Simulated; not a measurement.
Question: BN (wurtzite, space group No. 186) is relaxed with DFT-r²SCAN with PAW potentials. What lattice parameters of the conventional cell result?

Answer: a = 2.544 Å, c = 4.208 Å.

Question: Is it a metal or does it have a gap at this level?

Answer: A gap of 5.75 eV, indirect.

Measured, for comparison: a (Å) 2.550 [temperature not stated; as given in K. Doll, J. C. Schön, M. Jansen, Physical Review B (2008), arXiv:0810.5476] against 2.544; c (Å) 4.200 [temperature not stated; as given in K. Doll, J. C. Schön, M. Jansen, Physical Review B (2008), arXiv:0810.5476] against 4.208. The calculation is for a static lattice.

Space group P6_3mc (wurtzite). Symmetry was held in the r²SCAN relaxation.

Potentials: the later of the program's two PAW sets.
